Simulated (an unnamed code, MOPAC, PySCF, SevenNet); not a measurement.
# How well does each level of theory give the lattice parameter a of rock-salt MgS?

Reference value: 5.188 Å (measured, corrected for zero-point motion; as tabulated in Goldzak et al. (2022), arXiv:2208.04865).

```
level (code)                                 value (Å)
----------------------------------------  ------------
MNDO semi-empirical Hartree-Fock (MOPAC)         5.061
SevenNet-l3i5                                    5.228
LDA (unnamed code)                                     5.129
PBE (unnamed code)                                     5.230
Hartree–Fock (PySCF)                      5.283 ± 0.02
MP2 (PySCF)                                        [?]
CCSD (PySCF)                                       [?]
```

Problem. Fill in the missing entries.

Solution. 
- MP2 (PySCF), value (Å): 5.179 ± 0.02
- CCSD (PySCF), value (Å): 5.198 ± 0.02

Errors against the reference: MNDO semi-empirical Hartree-Fock (MOPAC) -2.45 %, SevenNet-l3i5 +0.77 %, LDA -1.14 %, PBE +0.81 %, Hartree–Fock +1.83 %, MP2 -0.17 %, CCSD +0.19 %.

Once the reference is moved by up to 0.30 % (a margin picked here for doubts on the reference and the settings) and values within 0.10 % count as equal, the nearest can be MP2 (-0.17 %) or CCSD (+0.19 %). By the same margin the farthest can be MNDO semi-empirical Hartree-Fock (MOPAC) (-2.45 %) or Hartree–Fock (+1.83 %).

A ± on a computed value is a rough bar: the spread of its extrapolation, a floor set from checks against published values, or a statistical error. MNDO semi-empirical Hartree-Fock (MOPAC): the method was fitted mainly to molecules. MNDO semi-empirical Hartree-Fock (MOPAC): the run uses a supercell at the zone centre in place of a k mesh. The unnamed code's density-functional and Hartree–Fock values are scalar-relativistic unless marked +SOC, with PAW data made under PBE.

Machine-learned potentials (SevenNet-l3i5) are trained on DFT data: a solid inside that data is no test of them.

Differences are worked out from the printed values.

The unnamed code is an electronic-structure program.
